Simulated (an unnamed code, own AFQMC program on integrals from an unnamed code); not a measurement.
# C2N (quartet): AFQMC on the coupled-cluster ladder, cc-pVDZ, part 2 of 2

unnamed code, Gaussian basis, and an in-house AFQMC program on its integrals; all values are calculated; cc-pVDZ, frozen cores. The steps go on from the part before.

## (14) CCSD(T) on ROHF

Contents of in.yaml:

```yaml
crystal:
  periodic: [false, false, false]
  atoms:
    - {symbol: C, position_ang: [0.000000, 0.000000, 1.269867]}
    - {symbol: C, position_ang: [0.000000, 0.000000, -0.039833]}
    - {symbol: N, position_ang: [0.000000, 0.000000, -1.230033]}
basis:
  gaussian: {orbitals: cc-pVDZ}
magnetization: {spin_polarized: false, initial_magnetization: 3}
correlation: {method: ccsd_t, electrons: outside_noble_gas, hamiltonian_folder: ham}
```

Command:

```
$ dft run in.yaml --threads 1 --pin off --events-out ev --progress --plain --max-ram 1843MiB
```

What it wrote, cut to the lines that bear on the results:

```text
Functional definition: HF
  name "HF"
  cite "Fock, Z. Phys. 61, 126 (1930) doi:10.1007/BF01340294"
  parent pbe
[...]
404 factors; integrals over basis functions are off by at most 1.2e-3 eV
[...]
mean field -3537.62289720 eV, -130.0052435853 hartree, gradient 1.9e-6 eV, S^2 3.750000; 5 other end points of the search recorded, 0 dependent functions left out
[...]
determinant -3537.62289720 eV, -130.0052435853 hartree, with singles and doubles -3547.41452396 eV, -130.3650792315 hartree
determinant -3535.28813737 eV, -129.9194427441 hartree, with singles and doubles -3544.57186133 eV, -130.2606133068 hartree
determinant -3534.14606412 eV, -129.8774723263 hartree, with singles and doubles -3544.04055204 eV, -130.2410880504 hartree
3 core orbitals not correlated: weight in the atoms' cores, before any rotation towards them, 1.000 or more for the frozen orbitals, at most 0.000 for the correlated occupied ones
reference -3537.62289720 eV, -130.0052435853 hartree; 8, 5 occupied and 31, 34 virtual orbitals, 404 factors
second order -9.16750506 eV of doubles, -0.15608972 eV of singles
cycle   1  -9.78985496 eV  change    1.8e-3 eV  update   3.3e-3
[...]
cycle  10  -9.79299503 eV  change   -3.7e-6 eV  update   6.4e-6
perturbative correction -0.43484496 eV, -0.0159802574 hartree
Total energy: -3547.85073719 eV, -130.3811097722 hartree
```

Run time: 2.6 s. Hardware: 1 thread of Arm Neoverse V1, shared host; peak memory 0.34 GiB.

From the report: correlation -10.2278 eV; T1 0.051; largest double amplitude 0.10.

This run also writes the integrals to the folder ham.

## (15) CCSDT(Q) on ROHF

in.yaml, as its differences from that of step 14:

```diff
@@ -9,2 +9,2 @@
 magnetization: {spin_polarized: false, initial_magnetization: 3}
-correlation: {method: ccsd_t, electrons: outside_noble_gas, hamiltonian_folder: ham}
+correlation: {method: ccsdt_q, electrons: outside_noble_gas}
```

The command is unchanged.

What it wrote, cut to the lines that bear on the results:

```text
Functional definition: HF
  name "HF"
  cite "Fock, Z. Phys. 61, 126 (1930) doi:10.1007/BF01340294"
  parent pbe
[...]
742 factors; integrals over basis functions are off by at most 1.7e-7 eV
[...]
mean field -3537.62293160 eV, -130.0052448495 hartree, gradient 1.9e-6 eV, S^2 3.750000; 5 other end points of the search recorded, 0 dependent functions left out
[...]
determinant -3537.62293160 eV, -130.0052448495 hartree, with singles and doubles -3547.41455091 eV, -130.3650802219 hartree
determinant -3535.28816898 eV, -129.9194439055 hartree, with singles and doubles -3544.57189612 eV, -130.2606145854 hartree
determinant -3534.14609773 eV, -129.8774735612 hartree, with singles and doubles -3544.04058860 eV, -130.2410893942 hartree
3 core orbitals not correlated: weight in the atoms' cores, before any rotation towards them, 1.000 or more for the frozen orbitals, at most 0.000 for the correlated occupied ones
reference -3537.62293160 eV, -130.0052448495 hartree; 8, 5 occupied and 31, 34 virtual orbitals, 742 factors
second order -9.16750478 eV of doubles, -0.15609003 eV of singles
cycle   1  -9.12503870 eV  change    2.1e-1 eV  update   1.2e-1
[...]
cycle  23  -10.25396778 eV  change    7.5e-7 eV  update   4.1e-7
perturbative correction -0.05376723 eV, -0.0019759092 hartree
Total energy: -3547.93066661 eV, -130.3840471241 hartree
```

Wall time 42 s (1 thread of Arm Neoverse V1, shared host); peak memory 0.58 GiB.

From the report: correlation -10.3077 eV; T1 0.054; largest double amplitude 0.11.

## (16) Phaseless AFQMC, CISD trial on ROHF

It reads the integrals that the CCSD(T) run on this determinant wrote.

Command:

```
$ afqmc ham --method phaseless --trial cisd --walkers 60 --populations 1 --least-time 40 --time-step 0.005 --steps-per-block 50 --equilibration-blocks 28 --max-blocks 300 --target-error 0.00043 --factor-cut 1e-05 --start spin_pure --seed 130 --release-times 0.24,0.51,0.99,1.62,2.4 --release-step 0.03 --release-every 4 --taylor-order 6
```

What it wrote:

```text
orbitals 39  electrons 8 5  factors 301 of 404
reference energy -130.00524359 Eh
CCSD correlation -0.35988544 Eh in 16 cycles, weight of the determinant in the CISD state 0.8134
energy of the start -130.365128 Eh
 block  time / (1/Eh)  mean weight  energy / Eh
     1     0.250  0.9986  -130.360299
     2     0.500  0.9998  -130.361878
     3     0.750  0.9989  -130.362428
     4     1.000  0.9992  -130.372014
     5     1.250  1.0018  -130.384249
     6     1.500  1.0027  -130.366781
     7     1.750  1.0008  -130.369436
     8     2.000  1.0032  -130.367786
     9     2.250  0.9988  -130.373553
    10     2.500  0.9995  -130.381556
    17     4.250  0.9992  -130.373465
    25     6.250  0.9991  -130.376035
    33     8.250  0.9992  -130.383548
    41    10.250  1.0009  -130.383545
    49    12.250  0.9983  -130.373454
    57    14.250  0.9974  -130.373727
    65    16.250  0.9972  -130.378251
    73    18.250  0.9987  -130.377153
    81    20.250  1.0023  -130.376648
    89    22.250  1.0018  -130.389854
    97    24.250  0.9951  -130.380169
   105    26.250  0.9925  -130.397476
   113    28.250  0.9998  -130.382696
   121    30.250  0.9993  -130.378382
   129    32.250  1.0027  -130.389908
   137    34.250  1.0012  -130.379285
   145    36.250  1.0010  -130.374814
   153    38.250  0.9997  -130.390415
   161    40.250  0.9963  -130.382781
   169    42.250  1.0048  -130.386874
   177    44.250  1.0009  -130.395804
   185    46.250  0.9995  -130.386736
   193    48.250  1.0029  -130.386429
   201    50.250  0.9994  -130.379113
   209    52.250  0.9972  -130.376025
   217    54.250  0.9991  -130.390975
   225    56.250  1.0008  -130.379474
   233    58.250  1.0014  -130.391687
   241    60.250  0.9969  -130.398495
   249    62.250  1.0034  -130.380765
   257    64.250  1.0028  -130.363560
   265    66.250  0.9987  -130.367462
   273    68.250  1.0009  -130.375465
   281    70.250  0.9974  -130.376975
   289    72.250  1.0037  -130.375281
   297    74.250  1.0011  -130.369835
   305    76.250  0.9992  -130.377435
   313    78.250  0.9993  -130.378777
   321    80.250  0.9977  -130.376322
blocks merged  error / Eh  count
     1  0.000646  300
     2  0.000773  150
     4  0.000871  75
     8  0.001040  37
    16  0.001215  18
    32  0.001456  9
released: time / (1/Eh)  energy / Eh  error  mean overlap
  0.24  -130.384100  0.001237  1.0045
  0.51  -130.384800  0.000991  0.9936
  0.99  -130.383918  0.001089  0.9988
  1.62  -130.384086  0.001690  1.0022
  2.40  -130.383046  0.002658  1.0204
energy -130.382610 +/- 0.001215 Eh
```

Energy -3547.8916 ± 0.0331 eV. Caveats: constraint bias not in the error; error above the target.

## (17) Phaseless AFQMC, single-determinant trial on ROHF

It reads the integrals that the CCSD(T) run on this determinant wrote.

Command:

```
$ afqmc ham --method phaseless --trial hf --walkers 120 --populations 1 --least-time 40 --time-step 0.005 --steps-per-block 20 --equilibration-blocks 112 --max-blocks 600 --target-error 0.00129 --factor-cut 1e-05 --start spin_pure --seed 2269 --taylor-order 6
```

What it wrote:

```text
orbitals 39  electrons 8 5  factors 301 of 404
reference energy -130.00524359 Eh
CCSD correlation -0.35988544 Eh in 16 cycles, weight of the determinant in the CISD state 0.8134
energy of the start -130.005247 Eh
 block  time / (1/Eh)  mean weight  energy / Eh
     1     0.100  1.0038  -130.093335
     2     0.200  1.0051  -130.153989
     3     0.300  1.0015  -130.205027
     4     0.400  1.0019  -130.244676
     5     0.500  1.0035  -130.246592
     6     0.600  1.0002  -130.248433
     7     0.700  1.0038  -130.289708
     8     0.800  1.0010  -130.315555
     9     0.900  1.0009  -130.319578
    10     1.000  1.0027  -130.319707
    18     1.800  1.0018  -130.405909
    35     3.500  1.0017  -130.374071
    52     5.200  1.0019  -130.367671
    69     6.900  0.9975  -130.373775
    86     8.600  1.0019  -130.364304
   103    10.300  0.9980  -130.372766
   120    12.000  0.9979  -130.379428
   137    13.700  0.9965  -130.377460
   154    15.400  0.9987  -130.407723
   171    17.100  0.9994  -130.419521
   188    18.800  0.9994  -130.325371
   205    20.500  0.9995  -130.328491
   222    22.200  0.9996  -130.333885
   239    23.900  0.9981  -130.360926
   256    25.600  0.9989  -130.321744
   273    27.300  0.9993  -130.360917
   290    29.000  0.9997  -130.433791
   307    30.700  1.0007  -130.385531
   324    32.400  0.9984  -130.392264
   341    34.100  1.0003  -130.392019
   358    35.800  0.9986  -130.353561
   375    37.500  1.0011  -130.371573
   392    39.200  1.0005  -130.408883
   409    40.900  0.9999  -130.376987
   426    42.600  0.9979  -130.408367
   443    44.300  1.0003  -130.333480
   460    46.000  0.9984  -130.373836
   477    47.700  0.9998  -130.372744
   494    49.400  0.9989  -130.395259
   511    51.100  1.0009  -130.434658
   528    52.800  1.0014  -130.421840
   545    54.500  1.0017  -130.367618
   562    56.200  1.0021  -130.380499
   579    57.900  1.0013  -130.377713
   596    59.600  0.9991  -130.413636
   613    61.300  0.9991  -130.381677
   630    63.000  0.9998  -130.386320
   647    64.700  1.0005  -130.387827
   664    66.400  1.0016  -130.414660
   681    68.100  1.0006  -130.458658
   698    69.800  1.0007  -130.351715
blocks merged  error / Eh  count
     1  0.001467  600
     2  0.001973  300
     4  0.002590  150
     8  0.003330  75
    16  0.004068  37
    32  0.005264  18
    64  0.004339  9
energy -130.387560 +/- 0.005264 Eh
```

Energy -3548.0263 ± 0.1432 eV. The run doesn't count as converged. Caveats: constraint bias not in the error; error not settled; error above the target.

## (18) Free-projection AFQMC, CISD trial on ROHF

It reads the integrals that the CCSD(T) run on this determinant wrote.

Command:

```
$ afqmc ham --method free --trial cisd --walkers 60 --time-step 0.03 --max-blocks 80 --target-error 0.00043 --factor-cut 1e-05 --seed 2923 --times 0,0.21,0.42,0.81,1.2,1.8,2.4,3 --taylor-order 8
```

What it wrote:

```text
orbitals 39  electrons 8 5  factors 301 of 404
reference energy -130.00524359 Eh
CCSD correlation -0.35988544 Eh in 16 cycles, weight of the determinant in the CISD state 0.8134
repeat  energy at the last time / Eh  error
    10  -130.381921  0.002517
    20  -130.382572  0.002094
    30  -130.382116  0.001628
    40  -130.383213  0.001611
    50  -130.382477  0.001504
    60  -130.382541  0.001462
    70  -130.382377  0.001343
    80  -130.382539  0.001263
time / (1/Eh)  energy / Eh  error  mean overlap
  0.00  -130.365067  0.000484  1.2288
  0.21  -130.374550  0.000586  1.2239
  0.42  -130.379363  0.000595  1.2156
  0.81  -130.382181  0.000664  1.2251
  1.20  -130.381714  0.000846  1.2331
  1.80  -130.382658  0.000959  1.2446
  2.40  -130.382468  0.001208  1.2637
  3.00  -130.382539  0.001263  1.2865
energy -130.382539 +/- 0.001263 Eh
```

Energy -3547.8896 ± 0.0344 eV. Caveats: remainder of the start not in the error; error above the target.

## (19) All levels side by side

On the UHF determinant, counted from CCSDT(Q) (a yardstick, not exact):

```
                                                   level  energy (eV)  from CCSDT(Q) (kcal/mol)  statistical error (kcal/mol)
                                                      HF   -3538.6082                   +215.00                                       
                                                     MP2   -3546.3241                    +37.07                                       
                                                    CCSD   -3547.4756                    +10.51                                       
                                                 CCSD(T)   -3547.8433                     +2.03                                       
                                                CCSDT(Q)   -3547.9315                      0.00                                       
     Phaseless AFQMC, CISD trial, step 0.005, 60 walkers   -3547.9076                     +0.55                          0.54
Free-projection AFQMC, CISD trial, step 0.03, 60 walkers   -3547.9357                     -0.10                          0.77
```

On the ROHF determinant, counted from CCSDT(Q) (a yardstick, not exact):

```
                                                   level  energy (eV)  from CCSDT(Q) (kcal/mol)  statistical error (kcal/mol)
                                                      HF   -3537.6229                   +237.70                                       
                                                     MP2   -3546.9465                    +22.70                                       
                                                    CCSD   -3547.4159                    +11.87                                       
                                                 CCSD(T)   -3547.8507                     +1.84                                       
                                                CCSDT(Q)   -3547.9307                      0.00                                       
     Phaseless AFQMC, CISD trial, step 0.005, 60 walkers   -3547.8916                     +0.90                          0.76
Free-projection AFQMC, CISD trial, step 0.03, 60 walkers   -3547.8896                     +0.95                          0.79
```

The functionals' totals stand on their own zeros and serve differences with other points: PBE -3552.945 eV; r2SCAN -3555.587 eV; PBE0 -3553.055 eV; B3LYP -3557.122 eV; wB97M-V -3556.001 eV; B2PLYP -3553.691 eV.

## (20) What came out

What follows sums up all 2 parts.

| quantity | value |
| --- | --- |
| CCSD(T) on UHF from CCSDT(Q) | +2.03 kcal/mol |
| Phaseless AFQMC, CISD trial on UHF from CCSDT(Q) | +0.55 ± 0.54 kcal/mol |
| Free-projection AFQMC, CISD trial on UHF from CCSDT(Q) | -0.10 ± 0.77 kcal/mol |
| CCSD(T) on ROHF from CCSDT(Q) | +1.84 kcal/mol |
| Phaseless AFQMC, CISD trial on ROHF from CCSDT(Q) | +0.90 ± 0.76 kcal/mol |
| Free-projection AFQMC, CISD trial on ROHF from CCSDT(Q) | +0.95 ± 0.79 kcal/mol |

What this shows: On UHF the phaseless walk with the CISD trial lies +0.55 kcal/mol from CCSDT(Q), within three error bars. Free projection has no constraint; at the last time it gives -0.10 ± 0.77 kcal/mol, and from a start that isn't spin pure other spins can mix in. On ROHF the phaseless walk with the CISD trial lies +0.90 kcal/mol from CCSDT(Q), within three error bars. Free projection has no constraint; at the last time it gives +0.95 ± 0.79 kcal/mol. Error bars are statistical and leave out the constraint, the time step and what remains of the start.
